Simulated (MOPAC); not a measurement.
# RM1 run of C6H12 (2-methyl-2-pentene)

Aim: a structure relaxation of C6H12 (2-methyl-2-pentene). 

The calculation is run with MOPAC 23.2.5.

4 further runs of the same task are left out: 2 that didn't finish, 2 set aside as unsound or not needed.

**1. Starting point**

The species is C6H12 (18 atoms), meant as a singlet with charge 0. As SMILES, `CCC=C(C)C`. All atoms were displaced at random from a relaxed shape. The run starts from this shape.

Some bond lengths: C1–C2 1.535 Å, C2–C3 1.515 Å, C3–C4 1.333 Å, C4–C5 1.494 Å, C4–C6 1.518 Å, C1–H7 1.109 Å, C1–H8 1.075 Å, C1–H9 1.071 Å, C2–H10 1.068 Å, C2–H11 1.076 Å, C3–H12 1.079 Å, C5–H13 1.102 Å, C5–H14 1.094 Å, C5–H15 1.069 Å, C6–H16 1.075 Å, C6–H17 1.095 Å. Some angles: C1–C2–C3 110.9°, C2–C3–C4 127.3°, C3–C4–C5 121.5°, C3–C4–C6 125.5°, C5–C4–C6 113.0°, C1–C2–H10 109.4°, C1–C2–H11 108.9°, C3–C2–H10 111.3°, C3–C2–H11 107.6°, C2–C1–H7 109.6°.

**2. A structure relaxation at RM1**

Contents of calc.mop:

```
RM1 GNORM=0.02 CYCLES=300 PRECISE GRADIENTS DISP AUX(PRECISION=9) THREADS=1
C6H12

C     -2.131214 1    -1.203007 1    -0.588652 1
C     -0.862464 1    -1.390540 1     0.255161 1
C     -0.327122 1    -0.055302 1     0.729112 1
C      0.727770 1     0.605903 1     0.253610 1
C      1.123212 1     1.940624 1     0.796281 1
C      1.640376 1     0.125194 1    -0.859569 1
H     -2.897050 1    -0.663134 1     0.004919 1
H     -2.525483 1    -2.159363 1    -0.882894 1
H     -1.919204 1    -0.626293 1    -1.466272 1
H     -0.132019 1    -1.921068 1    -0.314950 1
H     -1.106253 1    -1.971895 1     1.126573 1
H     -0.912532 1     0.424180 1     1.498144 1
H      2.137601 1     1.888603 1     1.223061 1
H      0.461221 1     2.234059 1     1.616105 1
H      1.118619 1     2.695833 1     0.040403 1
H      2.613788 1    -0.084453 1    -0.454750 1
H      1.717252 1     0.914236 1    -1.614667 1
H      1.243303 1    -0.773305 1    -1.348793 1
```

The run is started by

```
$ mopac calc.mop
```

What values should one expect? Wanted: total energy at the end; dipole moment; HOMO energy; LUMO energy; HOMO–LUMO gap; heat of formation.

Computed results:

At RM1:

| quantity | value |
| --- | --- |
| total energy at the end | -33.91930 Eh |
| dipole moment | 0.25 D |
| HOMO energy | -9.15 eV |
| LUMO energy | 1.53 eV |
| HOMO–LUMO gap | 10.68 eV |
| heat of formation | -15.8 kcal/mol |

What this shows: At the final geometry: Some bond lengths: C1–C2 1.521 Å, C2–C3 1.489 Å, C3–C4 1.334 Å, C4–C5 1.488 Å, C4–C6 1.486 Å, C1–H7 1.100 Å, C1–H8 1.100 Å, C1–H9 1.099 Å, C2–H10 1.115 Å, C2–H11 1.112 Å, C3–H12 1.095 Å, C5–H13 1.101 Å, C5–H14 1.100 Å, C5–H15 1.101 Å, C6–H16 1.101 Å, C6–H17 1.100 Å. Some angles: C1–C2–C3 111.1°, C2–C3–C4 123.4°, C3–C4–C5 121.8°, C3–C4–C6 123.3°, C5–C4–C6 114.9°, C1–C2–H10 110.0°, C1–C2–H11 110.5°, C3–C2–H10 111.4°, C3–C2–H11 109.1°, C2–C1–H7 112.4°. The optimisation took 180 steps and changed the energy by -0.216 eV. The measured heat of formation at 298 K is -16.0 kcal/mol (CRC Handbook of Chemistry and Physics); the method is off by +0.2 kcal/mol.

**Sources of the measured values.**

From CRC Handbook of Chemistry and Physics, for the gas at 298.15 K: heat of formation -16 kcal/mol.

Run time: the MOPAC run behind this (18 atoms in its input) took 0.93 s of wall time on one thread of Arm Neoverse N1. The host was shared, so the time is rough.
